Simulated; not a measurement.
# CHNSi (triplet): PBE, BLYP, r2SCAN, B97M-V, PBE0, B3LYP over vertical spin and charge gaps, def2-QZVPP

How well do these functionals follow the top wave-function level for CHNSi (triplet) over vertical spin and charge gaps?

Program: an electronic-structure code, Gaussian basis. Level of theory: def2-QZVPP, all electrons in the functionals. These are calculated values, not measurements.

Plan: PBE, BLYP, r2SCAN, B97M-V, PBE0, B3LYP, at charge 0, triplet; charge 0, singlet; charge 0, quintet; charge 1, doublet; charge 1, quartet.

5 further runs of the same task are left out: 1 that didn't finish, 4 set aside as unsound or not needed.

## Step 1: The geometry

The geometry is a PBE0/def2-TZVP stationary point (not a proven minimum).

4 atoms, charge 0, spin multiplicity 3.

Atoms are counted from 1 here; the program's logs count them from 0.

Bond lengths: C1–N2 1.210 Å, C1–H4 1.080 Å, N2–Si3 1.677 Å. Angles: N2–C1–H4 141.6°, C1–N2–Si3 175.8°.

No dispersion term is added; B97M-V holds VV10 nonlocal correlation. B3LYP takes the VWN-RPA correlation.

The geometry shown and the zero of energy belong to the point charge 0, triplet. The yardstick, UCCSD(T), and other wave-function levels (R restricted, U unrestricted, valence and pair active spaces) come from earlier runs.

## Step 2: PBE, charge 0, triplet

in.yaml

```yaml
crystal:
  periodic: [false, false, false]
  atoms:
    - {symbol: C, position_ang: [0.000003, -0.203741, 0.797438]}
    - {symbol: N, position_ang: [-0.000006, -0.103756, -0.408858]}
    - {symbol: Si, position_ang: [0.000001, -0.087034, -2.085648]}
    - {symbol: H, position_ang: [0.000003, 0.394532, 1.697068]}
basis:
  gaussian: {orbitals: "def2-QZVPP.json"}
magnetization: {spin_polarized: true, initial_magnetization: 2}
hamiltonian: {xc: {name: PBE}}
output: {orbitals: {seedname: orbitals}}
```

On the command line:

```
> dft run in.yaml --threads 1 --pin off --events-out ev --progress --plain --max-ram 2393MiB
```

Log (excerpt; [...] marks lines left out):

```text
Functional definition: PBE
  name "PBE"
  cite "Perdew, Burke & Ernzerhof, Phys. Rev. Lett. 77, 3865 (1996) doi:10.1103/PhysRevLett.77.3865"
  parent pbe
[...]
757 factors; their error is unknown
[...]
mean field -10412.41709035 eV, -382.6492702806 hartree, gradient 5.0e-5 eV, S^2 2.021722; 0 other end points of the search recorded, 0 dependent functions left out
reference -10412.41713156 eV, -382.6492717949 hartree; 15, 13 occupied and 199, 201 virtual orbitals, 757 factors
Total energy: -10412.41713156 eV, -382.6492717949 hartree
```

Wall time 2.6 s (1 thread of Intel Xeon 6975P-C, shared host); peak memory 0.26 GiB.

From the report: ⟨S²⟩ of the determinant 2.022 (pure triplet: 2.00).

## Step 3: PBE, charge 0, singlet

Changes to in.yaml since step 2:

```diff
@@ -9,3 +9,3 @@
   gaussian: {orbitals: "def2-QZVPP.json"}
-magnetization: {spin_polarized: true, initial_magnetization: 2}
+magnetization: {spin_polarized: true, initial_magnetization: 0}
 hamiltonian: {xc: {name: PBE}}
```

The command is unchanged.

Log (excerpt; [...] marks lines left out):

```text
Functional definition: PBE
  name "PBE"
  cite "Perdew, Burke & Ernzerhof, Phys. Rev. Lett. 77, 3865 (1996) doi:10.1103/PhysRevLett.77.3865"
  parent pbe
[...]
757 factors; their error is unknown
[...]
mean field -10412.24577198 eV, -382.6429744464 hartree, gradient 9.4e-6 eV, S^2 0.897630; 7 other end points of the search recorded, 0 dependent functions left out
reference -10412.24581069 eV, -382.6429758692 hartree; 14, 14 occupied and 200, 200 virtual orbitals, 757 factors
Total energy: -10412.24581069 eV, -382.6429758692 hartree
```

Run time: 11 s. Hardware: 1 thread of Intel Xeon 6975P-C, shared host; peak memory 0.53 GiB.

From the report: ⟨S²⟩ of the determinant 0.898 (pure singlet: 0.00). The determinant is far from a pure spin state, so its energy mixes those of several spin states (harmless only where they are near-degenerate, as at dissociation).

From charge 0, triplet: +0.171 eV.

## Step 4: PBE, charge 0, quintet

Changes to in.yaml since step 3:

```diff
@@ -9,3 +9,3 @@
   gaussian: {orbitals: "def2-QZVPP.json"}
-magnetization: {spin_polarized: true, initial_magnetization: 0}
+magnetization: {spin_polarized: true, initial_magnetization: 4}
 hamiltonian: {xc: {name: PBE}}
```

Launched as before.

Log (excerpt; [...] marks lines left out):

```text
Functional definition: PBE
  name "PBE"
  cite "Perdew, Burke & Ernzerhof, Phys. Rev. Lett. 77, 3865 (1996) doi:10.1103/PhysRevLett.77.3865"
  parent pbe
[...]
757 factors; their error is unknown
[...]
mean field -10407.87468815 eV, -382.4823400785 hartree, gradient 2.0e-5 eV, S^2 6.007873; 4 other end points of the search recorded, 0 dependent functions left out
reference -10407.87473054 eV, -382.4823416365 hartree; 16, 12 occupied and 198, 202 virtual orbitals, 757 factors
Total energy: -10407.87473054 eV, -382.4823416365 hartree
```

It took 6.5 s on 1 thread of Intel Xeon 6975P-C, shared host; peak memory 0.47 GiB.

From the report: ⟨S²⟩ of the determinant 6.008 (pure quintet: 6.00).

From charge 0, triplet: +4.542 eV.

## Step 5: PBE, charge 1, doublet

Changes to in.yaml since step 4:

```diff
@@ -9,3 +9,4 @@
   gaussian: {orbitals: "def2-QZVPP.json"}
-magnetization: {spin_polarized: true, initial_magnetization: 4}
+total_charge: 1
+magnetization: {spin_polarized: true, initial_magnetization: 1}
 hamiltonian: {xc: {name: PBE}}
```

Same command.

Log (excerpt; [...] marks lines left out):

```text
Functional definition: PBE
  name "PBE"
  cite "Perdew, Burke & Ernzerhof, Phys. Rev. Lett. 77, 3865 (1996) doi:10.1103/PhysRevLett.77.3865"
  parent pbe
[...]
757 factors; their error is unknown
[...]
mean field -10404.98713951 eV, -382.3762246235 hartree, gradient 3.1e-5 eV, S^2 0.759968; 3 other end points of the search recorded, 0 dependent functions left out
reference -10404.98718087 eV, -382.3762261434 hartree; 14, 13 occupied and 200, 201 virtual orbitals, 757 factors
Total energy: -10404.98718087 eV, -382.3762261434 hartree
```

It took 5.5 s on 1 thread of Intel Xeon 6975P-C, shared host; peak memory 0.37 GiB.

From the report: ⟨S²⟩ of the determinant 0.760 (pure doublet: 0.75).

From charge 0, triplet: +7.430 eV.

## Step 6: PBE, charge 1, quartet

Changes to in.yaml since step 5:

```diff
@@ -10,3 +10,3 @@
 total_charge: 1
-magnetization: {spin_polarized: true, initial_magnetization: 1}
+magnetization: {spin_polarized: true, initial_magnetization: 3}
 hamiltonian: {xc: {name: PBE}}
```

Same command.

Log (excerpt; [...] marks lines left out):

```text
Functional definition: PBE
  name "PBE"
  cite "Perdew, Burke & Ernzerhof, Phys. Rev. Lett. 77, 3865 (1996) doi:10.1103/PhysRevLett.77.3865"
  parent pbe
[...]
757 factors; their error is unknown
[...]
mean field -10402.00998854 eV, -382.2668163431 hartree, gradient 6.7e-5 eV, S^2 3.771247; 0 other end points of the search recorded, 0 dependent functions left out
reference -10402.01003460 eV, -382.2668180358 hartree; 15, 12 occupied and 199, 202 virtual orbitals, 757 factors
Total energy: -10402.01003460 eV, -382.2668180358 hartree
```

Run time: 2.5 s. Hardware: 1 thread of Intel Xeon 6975P-C, shared host; peak memory 0.26 GiB.

From the report: ⟨S²⟩ of the determinant 3.771 (pure quartet: 3.75).

From charge 0, triplet: +10.407 eV.

## Step 7: BLYP, charge 0, triplet

Changes to in.yaml since step 6:

```diff
@@ -9,5 +9,3 @@
   gaussian: {orbitals: "def2-QZVPP.json"}
-total_charge: 1
-magnetization: {spin_polarized: true, initial_magnetization: 3}
-hamiltonian: {xc: {name: PBE}}
-output: {orbitals: {seedname: orbitals}}
+magnetization: {spin_polarized: true, initial_magnetization: 2}
+hamiltonian: {xc: {name: BLYP}}
```

The command is unchanged.

Log (excerpt; [...] marks lines left out):

```text
Functional definition: BLYP
  name "BLYP"
  cite "Becke, Phys. Rev. A 38, 3098 (1988) doi:10.1103/PhysRevA.38.3098"
  cite "Lee, Yang & Parr, Phys. Rev. B 37, 785 (1988) doi:10.1103/PhysRevB.37.785"
[...]
757 factors; their error is unknown
[...]
mean field -10419.07047283 eV, -382.8937775770 hartree, gradient 4.3e-5 eV, S^2 2.015990; 0 other end points of the search recorded, 0 dependent functions left out
reference -10419.07075761 eV, -382.8937880423 hartree; 15, 13 occupied and 199, 201 virtual orbitals, 757 factors
Total energy: -10419.07075761 eV, -382.8937880423 hartree
```

Run time: 2.7 s. Hardware: 1 thread of Intel Xeon 6975P-C, shared host; peak memory 0.26 GiB.

From the report: ⟨S²⟩ of the determinant 2.016 (pure triplet: 2.00).

## Step 8: BLYP, charge 0, singlet

Changes to in.yaml since step 7:

```diff
@@ -9,3 +9,3 @@
   gaussian: {orbitals: "def2-QZVPP.json"}
-magnetization: {spin_polarized: true, initial_magnetization: 2}
+magnetization: {spin_polarized: true, initial_magnetization: 0}
 hamiltonian: {xc: {name: BLYP}}
```

Launched as before.

Log (excerpt; [...] marks lines left out):

```text
Functional definition: BLYP
  name "BLYP"
  cite "Becke, Phys. Rev. A 38, 3098 (1988) doi:10.1103/PhysRevA.38.3098"
  cite "Lee, Yang & Parr, Phys. Rev. B 37, 785 (1988) doi:10.1103/PhysRevB.37.785"
[...]
757 factors; their error is unknown
[...]
mean field -10418.95723818 eV, -382.8896162803 hartree, gradient 6.1e-6 eV, S^2 0.862117; 7 other end points of the search recorded, 0 dependent functions left out
reference -10418.95752141 eV, -382.8896266889 hartree; 14, 14 occupied and 200, 200 virtual orbitals, 757 factors
Total energy: -10418.95752141 eV, -382.8896266889 hartree
```

Wall time 11 s (1 thread of Intel Xeon 6975P-C, shared host); peak memory 0.53 GiB.

From the report: ⟨S²⟩ of the determinant 0.862 (pure singlet: 0.00). The determinant is far from a pure spin state, so its energy mixes those of several spin states (harmless only where they are near-degenerate, as at dissociation).

From charge 0, triplet: +0.113 eV.

## Step 9: BLYP, charge 0, quintet

Changes to in.yaml since step 8:

```diff
@@ -9,3 +9,3 @@
   gaussian: {orbitals: "def2-QZVPP.json"}
-magnetization: {spin_polarized: true, initial_magnetization: 0}
+magnetization: {spin_polarized: true, initial_magnetization: 4}
 hamiltonian: {xc: {name: BLYP}}
```

The command is unchanged.

Log (excerpt; [...] marks lines left out):

```text
Functional definition: BLYP
  name "BLYP"
  cite "Becke, Phys. Rev. A 38, 3098 (1988) doi:10.1103/PhysRevA.38.3098"
  cite "Lee, Yang & Parr, Phys. Rev. B 37, 785 (1988) doi:10.1103/PhysRevB.37.785"
[...]
757 factors; their error is unknown
[...]
mean field -10414.26786729 eV, -382.7172850785 hartree, gradient 2.9e-5 eV, S^2 6.006759; 3 other end points of the search recorded, 0 dependent functions left out
reference -10414.26814828 eV, -382.7172954050 hartree; 16, 12 occupied and 198, 202 virtual orbitals, 757 factors
Total energy: -10414.26814828 eV, -382.7172954050 hartree
```

Wall time 6.5 s (1 thread of Intel Xeon 6975P-C, shared host); peak memory 0.44 GiB.

From the report: ⟨S²⟩ of the determinant 6.007 (pure quintet: 6.00).

From charge 0, triplet: +4.803 eV.

## Step 10: BLYP, charge 1, doublet

Changes to in.yaml since step 9:

```diff
@@ -9,3 +9,4 @@
   gaussian: {orbitals: "def2-QZVPP.json"}
-magnetization: {spin_polarized: true, initial_magnetization: 4}
+total_charge: 1
+magnetization: {spin_polarized: true, initial_magnetization: 1}
 hamiltonian: {xc: {name: BLYP}}
```

Same command.

Log (excerpt; [...] marks lines left out):

```text
Functional definition: BLYP
  name "BLYP"
  cite "Becke, Phys. Rev. A 38, 3098 (1988) doi:10.1103/PhysRevA.38.3098"
  cite "Lee, Yang & Parr, Phys. Rev. B 37, 785 (1988) doi:10.1103/PhysRevB.37.785"
[...]
757 factors; their error is unknown
[...]
mean field -10411.88699280 eV, -382.6297895548 hartree, gradient 3.1e-5 eV, S^2 0.757772; 3 other end points of the search recorded, 0 dependent functions left out
reference -10411.88728481 eV, -382.6298002861 hartree; 14, 13 occupied and 200, 201 virtual orbitals, 757 factors
Total energy: -10411.88728481 eV, -382.6298002861 hartree
```

It took 5.5 s on 1 thread of Intel Xeon 6975P-C, shared host; peak memory 0.38 GiB.

From the report: ⟨S²⟩ of the determinant 0.758 (pure doublet: 0.75).

From charge 0, triplet: +7.183 eV.

## Step 11: BLYP, charge 1, quartet

Changes to in.yaml since step 10:

```diff
@@ -10,3 +10,3 @@
 total_charge: 1
-magnetization: {spin_polarized: true, initial_magnetization: 1}
+magnetization: {spin_polarized: true, initial_magnetization: 3}
 hamiltonian: {xc: {name: BLYP}}
```

Launched as before.

Log (excerpt; [...] marks lines left out):

```text
Functional definition: BLYP
  name "BLYP"
  cite "Becke, Phys. Rev. A 38, 3098 (1988) doi:10.1103/PhysRevA.38.3098"
  cite "Lee, Yang & Parr, Phys. Rev. B 37, 785 (1988) doi:10.1103/PhysRevB.37.785"
[...]
757 factors; their error is unknown
[...]
mean field -10408.58994027 eV, -382.5086251094 hartree, gradient 1.8e-5 eV, S^2 3.767012; 0 other end points of the search recorded, 0 dependent functions left out
reference -10408.59023438 eV, -382.5086359176 hartree; 15, 12 occupied and 199, 202 virtual orbitals, 757 factors
Total energy: -10408.59023438 eV, -382.5086359176 hartree
```

Wall time 2.9 s (1 thread of Intel Xeon 6975P-C, shared host); peak memory 0.25 GiB.

From the report: ⟨S²⟩ of the determinant 3.767 (pure quartet: 3.75).

From charge 0, triplet: +10.481 eV.

## Step 12: r2SCAN, charge 0, triplet

Changes to in.yaml since step 11:

```diff
@@ -9,4 +9,3 @@
   gaussian: {orbitals: "def2-QZVPP.json"}
-total_charge: 1
-magnetization: {spin_polarized: true, initial_magnetization: 3}
-hamiltonian: {xc: {name: BLYP}}
+magnetization: {spin_polarized: true, initial_magnetization: 2}
+hamiltonian: {xc: {name: r2SCAN}}
```

Launched as before.

Log (excerpt; [...] marks lines left out):

```text
Functional definition: r2SCAN
  name "r2SCAN"
  cite "Furness, Kaplan, Ning, Perdew & Sun, J. Phys. Chem. Lett. 11, 8208 (2020) doi:10.1021/acs.jpclett.0c02405"
  cite "Furness, Kaplan, Ning, Perdew & Sun, J. Phys. Chem. Lett. 11, 9248 (2020) doi:10.1021/acs.jpclett.0c03077"
  parent r2scan
[...]
757 factors; their error is unknown
[...]
mean field -10417.18796349 eV, -382.8245966348 hartree, gradient 3.2e-5 eV, S^2 2.054285; 0 other end points of the search recorded, 0 dependent functions left out
reference -10417.18798033 eV, -382.8245972536 hartree; 15, 13 occupied and 199, 201 virtual orbitals, 757 factors
Total energy: -10417.18798033 eV, -382.8245972536 hartree
```

It took 5.5 s on 1 thread of Intel Xeon 6975P-C, shared host; peak memory 0.3 GiB.

From the report: ⟨S²⟩ of the determinant 2.054 (pure triplet: 2.00).

## Step 13: r2SCAN, charge 0, singlet

Changes to in.yaml since step 12:

```diff
@@ -9,3 +9,3 @@
   gaussian: {orbitals: "def2-QZVPP.json"}
-magnetization: {spin_polarized: true, initial_magnetization: 2}
+magnetization: {spin_polarized: true, initial_magnetization: 0}
 hamiltonian: {xc: {name: r2SCAN}}
```

The command is unchanged.

Log (excerpt; [...] marks lines left out):

```text
Functional definition: r2SCAN
  name "r2SCAN"
  cite "Furness, Kaplan, Ning, Perdew & Sun, J. Phys. Chem. Lett. 11, 8208 (2020) doi:10.1021/acs.jpclett.0c02405"
  cite "Furness, Kaplan, Ning, Perdew & Sun, J. Phys. Chem. Lett. 11, 9248 (2020) doi:10.1021/acs.jpclett.0c03077"
  parent r2scan
[...]
757 factors; their error is unknown
[...]
mean field -10417.01209886 eV, -382.8181337286 hartree, gradient 9.3e-6 eV, S^2 0.959892; 8 other end points of the search recorded, 0 dependent functions left out
reference -10417.01211559 eV, -382.8181343434 hartree; 14, 14 occupied and 200, 200 virtual orbitals, 757 factors
Total energy: -10417.01211559 eV, -382.8181343434 hartree
```

Run time: 28 s. Hardware: 1 thread of Intel Xeon 6975P-C, shared host; peak memory 0.56 GiB.

From the report: ⟨S²⟩ of the determinant 0.960 (pure singlet: 0.00). The determinant is far from a pure spin state, so its energy mixes those of several spin states (harmless only where they are near-degenerate, as at dissociation).

From charge 0, triplet: +0.176 eV.

## Step 14: r2SCAN, charge 0, quintet

Changes to in.yaml since step 13:

```diff
@@ -9,3 +9,3 @@
   gaussian: {orbitals: "def2-QZVPP.json"}
-magnetization: {spin_polarized: true, initial_magnetization: 0}
+magnetization: {spin_polarized: true, initial_magnetization: 4}
 hamiltonian: {xc: {name: r2SCAN}}
```

Launched as before.

Log (excerpt; [...] marks lines left out):

```text
Functional definition: r2SCAN
  name "r2SCAN"
  cite "Furness, Kaplan, Ning, Perdew & Sun, J. Phys. Chem. Lett. 11, 8208 (2020) doi:10.1021/acs.jpclett.0c02405"
  cite "Furness, Kaplan, Ning, Perdew & Sun, J. Phys. Chem. Lett. 11, 9248 (2020) doi:10.1021/acs.jpclett.0c03077"
  parent r2scan
[...]
757 factors; their error is unknown
[...]
mean field -10412.98535780 eV, -382.6701537240 hartree, gradient 6.7e-5 eV, S^2 6.018578; 1 other end points of the search recorded, 0 dependent functions left out
reference -10412.98537524 eV, -382.6701543650 hartree; 16, 12 occupied and 198, 202 virtual orbitals, 757 factors
Total energy: -10412.98537524 eV, -382.6701543650 hartree
```

Wall time 7 s (1 thread of Intel Xeon 6975P-C, shared host); peak memory 0.43 GiB.

From the report: ⟨S²⟩ of the determinant 6.019 (pure quintet: 6.00).

From charge 0, triplet: +4.203 eV.

## Step 15: r2SCAN, charge 1, doublet

Changes to in.yaml since step 14:

```diff
@@ -9,3 +9,4 @@
   gaussian: {orbitals: "def2-QZVPP.json"}
-magnetization: {spin_polarized: true, initial_magnetization: 4}
+total_charge: 1
+magnetization: {spin_polarized: true, initial_magnetization: 1}
 hamiltonian: {xc: {name: r2SCAN}}
```

Same command.

Log (excerpt; [...] marks lines left out):

```text
Functional definition: r2SCAN
  name "r2SCAN"
  cite "Furness, Kaplan, Ning, Perdew & Sun, J. Phys. Chem. Lett. 11, 8208 (2020) doi:10.1021/acs.jpclett.0c02405"
  cite "Furness, Kaplan, Ning, Perdew & Sun, J. Phys. Chem. Lett. 11, 9248 (2020) doi:10.1021/acs.jpclett.0c03077"
  parent r2scan
[...]
757 factors; their error is unknown
[...]
mean field -10409.66933798 eV, -382.5482922433 hartree, gradient 2.0e-5 eV, S^2 0.774204; 3 other end points of the search recorded, 0 dependent functions left out
reference -10409.66935330 eV, -382.5482928066 hartree; 14, 13 occupied and 200, 201 virtual orbitals, 757 factors
Total energy: -10409.66935330 eV, -382.5482928066 hartree
```

It took 9 s on 1 thread of Intel Xeon 6975P-C, shared host; peak memory 0.28 GiB.

From the report: ⟨S²⟩ of the determinant 0.774 (pure doublet: 0.75).

From charge 0, triplet: +7.519 eV.

## Step 16: r2SCAN, charge 1, quartet

Changes to in.yaml since step 15:

```diff
@@ -10,3 +10,3 @@
 total_charge: 1
-magnetization: {spin_polarized: true, initial_magnetization: 1}
+magnetization: {spin_polarized: true, initial_magnetization: 3}
 hamiltonian: {xc: {name: r2SCAN}}
```

The command is unchanged.

Log (excerpt; [...] marks lines left out):

```text
Functional definition: r2SCAN
  name "r2SCAN"
  cite "Furness, Kaplan, Ning, Perdew & Sun, J. Phys. Chem. Lett. 11, 8208 (2020) doi:10.1021/acs.jpclett.0c02405"
  cite "Furness, Kaplan, Ning, Perdew & Sun, J. Phys. Chem. Lett. 11, 9248 (2020) doi:10.1021/acs.jpclett.0c03077"
  parent r2scan
[...]
757 factors; their error is unknown
[...]
mean field -10407.02975375 eV, -382.4512893122 hartree, gradient 6.1e-5 eV, S^2 3.805808; 0 other end points of the search recorded, 0 dependent functions left out
reference -10407.02977097 eV, -382.4512899450 hartree; 15, 12 occupied and 199, 202 virtual orbitals, 757 factors
Total energy: -10407.02977097 eV, -382.4512899450 hartree
```

Run time: 5 s. Hardware: 1 thread of Intel Xeon 6975P-C, shared host; peak memory 0.29 GiB.

From the report: ⟨S²⟩ of the determinant 3.806 (pure quartet: 3.75).

From charge 0, triplet: +10.158 eV.

## Step 17: B97M-V, charge 0, triplet

Changes to in.yaml since step 16:

```diff
@@ -9,4 +9,3 @@
   gaussian: {orbitals: "def2-QZVPP.json"}
-total_charge: 1
-magnetization: {spin_polarized: true, initial_magnetization: 3}
-hamiltonian: {xc: {name: r2SCAN}}
+magnetization: {spin_polarized: true, initial_magnetization: 2}
+hamiltonian: {xc: {name: B97M-V}}
```

Same command.

Log (excerpt; [...] marks lines left out):

```text
Functional definition: B97M-V
  name "B97M-V"
  cite "Mardirossian & Head-Gordon, J. Chem. Phys. 142, 074111 (2015) doi:10.1063/1.4907719"
  cite "Becke, J. Chem. Phys. 107, 8554 (1997) doi:10.1063/1.475007"
  cite "Vydrov & Van Voorhis, J. Chem. Phys. 133, 244103 (2010) doi:10.1063/1.3521275"
  # Of w^i u^j: cxij and so on, Table III.
[...]
  gx(w, u) = cx00 + cx01*u + cx02*u^2 + (cx10 + cx11*u)*w
[...]
  gos(w, u) = cos00 + cos01*u + cos03*u^3 + cos10*w + cos32*w^3*u^2
[...]
      + integral(e_c_pw_mod_opposite_spin*gos(b97_w_opposite, b97_u_opposite)) + vv10(b, c)
757 factors; their error is unknown
[...]
mean field -10417.01372696 eV, -382.8181935604 hartree, gradient 2.9e-5 eV, S^2 2.035101; 0 other end points of the search recorded, 0 dependent functions left out
reference -10417.01378594 eV, -382.8181957277 hartree; 15, 13 occupied and 199, 201 virtual orbitals, 757 factors
Total energy: -10417.01378594 eV, -382.8181957277 hartree
```

It took 8 s on 1 thread of Intel Xeon 6975P-C, shared host; peak memory 0.35 GiB.

From the report: ⟨S²⟩ of the determinant 2.035 (pure triplet: 2.00).

## Step 18: B97M-V, charge 0, singlet

Changes to in.yaml since step 17:

```diff
@@ -9,3 +9,3 @@
   gaussian: {orbitals: "def2-QZVPP.json"}
-magnetization: {spin_polarized: true, initial_magnetization: 2}
+magnetization: {spin_polarized: true, initial_magnetization: 0}
 hamiltonian: {xc: {name: B97M-V}}
```

Launched as before.

Log (excerpt; [...] marks lines left out):

```text
Functional definition: B97M-V
  name "B97M-V"
  cite "Mardirossian & Head-Gordon, J. Chem. Phys. 142, 074111 (2015) doi:10.1063/1.4907719"
  cite "Becke, J. Chem. Phys. 107, 8554 (1997) doi:10.1063/1.475007"
  cite "Vydrov & Van Voorhis, J. Chem. Phys. 133, 244103 (2010) doi:10.1063/1.3521275"
  # Of w^i u^j: cxij and so on, Table III.
[...]
  gx(w, u) = cx00 + cx01*u + cx02*u^2 + (cx10 + cx11*u)*w
[...]
  gos(w, u) = cos00 + cos01*u + cos03*u^3 + cos10*w + cos32*w^3*u^2
[...]
      + integral(e_c_pw_mod_opposite_spin*gos(b97_w_opposite, b97_u_opposite)) + vv10(b, c)
757 factors; their error is unknown
[...]
mean field -10416.81471023 eV, -382.8108798303 hartree, gradient 9.1e-6 eV, S^2 0.841174; 7 other end points of the search recorded, 0 dependent functions left out
reference -10416.81476591 eV, -382.8108818764 hartree; 14, 14 occupied and 200, 200 virtual orbitals, 757 factors
Total energy: -10416.81476591 eV, -382.8108818764 hartree
```

Run time: 30 s. Hardware: 1 thread of Intel Xeon 6975P-C, shared host; peak memory 0.64 GiB.

From the report: ⟨S²⟩ of the determinant 0.841 (pure singlet: 0.00). The determinant is far from a pure spin state, so its energy mixes those of several spin states (harmless only where they are near-degenerate, as at dissociation).

From charge 0, triplet: +0.199 eV.

(Part 1 of 2 ends here.)
